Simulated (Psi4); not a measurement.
# OH (SMILES [OH]) at UB2PLYP/aug-cc-pVTZ (density fitting for correlation)

Aim: the vertical doublet–quartet gap of OH at UB2PLYP/aug-cc-pVTZ (density fitting for correlation), from 2 runs. 

The results are computed with Psi4 1.11.

**Experimental background.**

The best established values for the free radical concern the A ²Σ⁺–X ²Π transition. Comb-referenced laser-induced fluorescence on a cold molecular beam puts the v = 0 origin of A at 971954529.2 MHz for ¹⁶OH and at 973940524.8 MHz for ¹⁶OD, the latter with errors of 0.021 and 0.062 MHz [1]. These are origins of an effective Hamiltonian written in N². The stretch is softer in A than in X, so zero-point energy lowers the origin by roughly 280 cm⁻¹ in OH and 200 cm⁻¹ in OD relative to the difference between the potential minima.

For OD, a fit to earlier term values gives 32528.873 cm⁻¹, counted from the lowest X level [2]. This is about 42 cm⁻¹ above the beam value because the zero of energy differs.

The rotational constants of A (v = 0) are 508601.5809 ± 0.0053 MHz for OH and 271124.841 ± 0.013 MHz for OD [1]. For X (v = 0), a global fit from earlier work gives 555661.4693 and 296158.6891 MHz [1], while another set based on earlier data has 18.5504 and 9.8831 cm⁻¹ [2]. The two OH values differ by about 0.016 cm⁻¹, probably through the form of the Hamiltonian. The spin-orbit constant of X in OH, also from earlier data, is −139.0746 cm⁻¹ [2].

Hyperfine constants of A (v = 0) come from fits that join the beam lines to earlier splittings. For the proton, b_F is 772.077 ± 0.026 MHz and c is 161.732 ± 0.068 MHz; for the deuteron they are 118.468 ± 0.020 and 24.863 ± 0.056 MHz, with eQq₀ = 0.277 ± 0.026 MHz [1]. The ratios of H to D, near 6.5, are those expected from the nuclear moments.

The D ²Σ⁻ state was measured by vacuum-ultraviolet Fourier-transform absorption in discharges through water vapour and helium. Counted from the lowest X level, its v = 0 and v = 1 origins are 81798.3457 ± 0.0084 and 84361.745 ± 0.033 cm⁻¹ in OH, and 81904.8700 ± 0.0092 and 83813.5024 ± 0.0059 cm⁻¹ in OD [2]. The vibrational intervals are thus 2563.40 and 1908.63 cm⁻¹. In OD, B is 8.22893 ± 0.00045 cm⁻¹ for v = 0 and 8.0568 ± 0.0059 cm⁻¹ for v = 1 [2].

Matrix values are less direct. The OH stretch lies at 3548.5 cm⁻¹ in irradiated, carbon-doped solid argon at 10 K [4]. A harmonic frequency for the free radical should be roughly 190 cm⁻¹ higher, mostly through anharmonicity, with some 20 cm⁻¹ due to the matrix. In solid neon at 7 K, OH from photolysed trace water shows sharp lines at 308 and 283 nm [3], which match the 0–0 and 1–0 bands of A–X.

The most doubtful value for structural comparison is B = 15.201 ± 0.014 cm⁻¹ for D (v = 0) in OH, a locally perturbed level fitted with higher-order terms [2]. It is about two per cent below what mass scaling from OD gives.

Sources

[1] "Precision spectra of $A\, ^2\Sigma^+,v'=0 \leftarrow X\, ^2\Pi_{3/2},v''=0,J''=3/2$ transitions in $^{16}$OH and $^{16}$OD" (2018, arXiv:1805.10194)
[2] "High-resolution one-photon absorption spectroscopy of the $D\,{}^2\Sigma^- \leftarrow X\,{}^2\Pi$ system of radical OH and OD" (2017, arXiv:1709.02509)
[3] "Can neutral and ionized PAHs be carriers of the UV extinction bump and the diffuse interstellar bands?" (2011, arXiv:1108.2972)
[4] "Laboratory experiments on the low temperature formation of carbonaceous grains in the ISM" (2017, arXiv:1710.08445)

The runs below aren't set against these values.

## 1. The molecule

OH: 2 atoms, total charge 0, spin state doublet. As SMILES, `[OH]`. The coordinates come from a PBE0-D4/def2-TZVP relaxation.

Bond lengths: O1–H2 0.973 Å.

## 2. A single-point energy at UB2PLYP/aug-cc-pVTZ (density fitting for correlation)

run.py

```python
import numpy as np
from ase.calculators.psi4 import Psi4
from ase import Atoms

atoms = Atoms(['O', 'H'], positions=[
    [0.415880, -0.133150, 0.214550],
    [-0.415880, 0.133150, -0.214550],
])
calc = Psi4(atoms=atoms, method='b2plyp', basis='aug-cc-pVTZ', memory='2200MB', num_threads=1, charge=0, multiplicity=2, label='ho', reference='uks')
calc.psi4.set_options({'puream': True, 'e_convergence': 1e-09, 'd_convergence': 1e-08, 'scf_type': 'pk', 'dft_radial_points': 99, 'dft_spherical_points': 590, 'num_frozen_docc': 1, 'maxiter': 100})
atoms.calc = calc

print(f'energy: {atoms.get_potential_energy():.6f} eV')
```

On the command line:

```sh
python run.py
```

ho.dat:

```text
[...]
  Running in c1 symmetry.
[...]
  Nuclear repulsion =    4.350574239688279
[...]
  Multiplicity = 2
[...]
  Nalpha       = 5
  Nbeta        = 4
[...]
    Number of basis functions: 69
[...]
   @UKS iter   1:   -75.62012060435876   -5.34492e-01   4.28304e-03 DIIS/ADIIS
[...]
   @UKS iter  10:   -75.65373003768788   -1.69678e-11   4.89460e-09 DIIS
[...]
   @S^2 Observed:                7.539840842E-01
[...]
    Orbital Energies [Eh]
    ---------------------
    Alpha Occupied:
       1A    -19.809539     2A     -1.176845     3A     -0.568531
       4A     -0.522059     5A     -0.440364
    Alpha Virtual:
       6A      0.004457     7A      0.100395     8A      0.118778
       9A      0.124899    10A      0.138954    11A      0.213936
      12A      0.227091    13A      0.230956    14A      0.361881
      15A      0.545871    16A      0.552797    17A      0.562139
      18A      0.638630    19A      0.651180    20A      0.757971
      21A      0.784382    22A      0.790008    23A      0.828655
      24A      0.860209    25A      0.861078    26A      0.890235
[...]
  @UKS Final Energy:   -75.65373003768788
   => Energetics <=
    Nuclear Repulsion Energy =              4.3505742396882789
    One-Electron Energy =                -112.6358714953914983
    Two-Electron Energy =                  36.8829572445477396
    DFT Exchange-Correlation Energy =      -4.2513900265324063
    Empirical Dispersion Energy =           0.0000000000000000
    VV10 Nonlocal Energy =                  0.0000000000000000
    Total Energy =                        -75.6537300376878790
[...]
 Multipole Moments:
 ------------------------------------------------------------------------------------
     Multipole            Electronic (a.u.)      Nuclear  (a.u.)        Total (a.u.)
 ------------------------------------------------------------------------------------
 L = 1.  Multiply by 2.5417464519 to convert [e a0] to [Debye]
 Dipole X            :          0.1606080           -0.7332936           -0.5726857
 Dipole Y            :         -0.0514210            0.2347746            0.1833536
 Dipole Z            :          0.0828567           -0.3783018           -0.2954451
 Magnitude           :                                                    0.6699815
[...]
```

Standard output:

```text
energy: -2060.426091 eV
```

Wall time 4.5 s (1 thread of Intel Xeon 6975P-C (Granite Rapids), shared host); peak memory 0.51 GiB.

## 3. The quartet

input.dat

```
memory 2200 mb

molecule geom {
  0 4
  O
  H 1 0.973071
  symmetry c1
  no_reorient
  no_com
}

set basis aug-cc-pVTZ
set reference uks
set puream true
set e_convergence 1e-09
set d_convergence 1e-08
set scf_type pk
set dft_radial_points 99
set dft_spherical_points 590
set num_frozen_docc 1
set maxiter 100

e = energy('b2plyp')
```

On the command line:

```sh
psi4 -n 1 input.dat output.dat
```

output.dat:

```text
[...]
  Running in c1 symmetry.
[...]
  Nuclear repulsion =    4.350574300703649
[...]
  Multiplicity = 4
[...]
  Nalpha       = 6
  Nbeta        = 3
[...]
    Number of basis functions: 69
[...]
   @UKS iter   1:   -75.35525928868981   -2.69631e-01   3.56872e-03 DIIS/ADIIS
[...]
   @UKS iter  10:   -75.39273351893976   -1.33298e-11   4.93594e-09 DIIS
[...]
   @S^2 Observed:                3.754954124E+00
[...]
    Orbital Energies [Eh]
    ---------------------
    Alpha Occupied:
       1A    -20.101525     2A     -1.450105     3A     -0.800250
       4A     -0.767978     5A     -0.767978     6A     -0.151127
    Alpha Virtual:
       7A      0.038943     8A      0.063042     9A      0.063042
      10A      0.081453    11A      0.158971    12A      0.190488
      13A      0.190488    14A      0.304034    15A      0.454756
      16A      0.454756    17A      0.476143    18A      0.557653
      19A      0.557653    20A      0.649576    21A      0.649576
      22A      0.699070    23A      0.719006    24A      0.811690
      25A      0.811690    26A      0.843645    27A      0.843645
[...]
  @UKS Final Energy:   -75.39273351893976
   => Energetics <=
    Nuclear Repulsion Energy =              4.3505743007036486
    One-Electron Energy =                -110.4813187501944185
    Two-Electron Energy =                  34.9125082617340325
    DFT Exchange-Correlation Energy =      -4.1744973311830327
    Empirical Dispersion Energy =           0.0000000000000000
    VV10 Nonlocal Energy =                  0.0000000000000000
    Total Energy =                        -75.3927335189397780
[...]
 Multipole Moments:
 ------------------------------------------------------------------------------------
     Multipole            Electronic (a.u.)      Nuclear  (a.u.)        Total (a.u.)
 ------------------------------------------------------------------------------------
 L = 1.  Multiply by 2.5417464519 to convert [e a0] to [Debye]
 Dipole X            :          0.0000000            0.0000000            0.0000000
 Dipole Y            :          0.0000000            0.0000000            0.0000000
 Dipole Z            :         -2.0270849            0.8578758           -1.1692091
 Magnitude           :                                                    1.1692091
[...]
```

Wall time 4.5 s (1 thread of Intel Xeon 6975P-C (Granite Rapids), shared host); peak memory 0.49 GiB.

## 4. What came out

Level: UB2PLYP/aug-cc-pVTZ (density fitting for correlation), 1 core orbital frozen.

| quantity | value |
| --- | --- |
| doublet: total energy | -75.71926 Eh |
| doublet: HOMO energy (SCF part's orbitals) (highest over α and β) | -11.08 eV |
| doublet: LUMO energy (SCF part's orbitals) (lowest over α and β) | -1.95 eV |
| doublet: ⟨S²⟩ | 0.754 |
| quartet: total energy | -75.44163 Eh |
| quartet: HOMO energy (SCF part's orbitals) (highest over α and β) | -4.11 eV |
| quartet: ⟨S²⟩ | 3.755 |
| vertical energy of the quartet above the doublet | 7.555 eV |

At this shape the quartet lies 7.55 eV (174 kcal/mol) above the doublet.
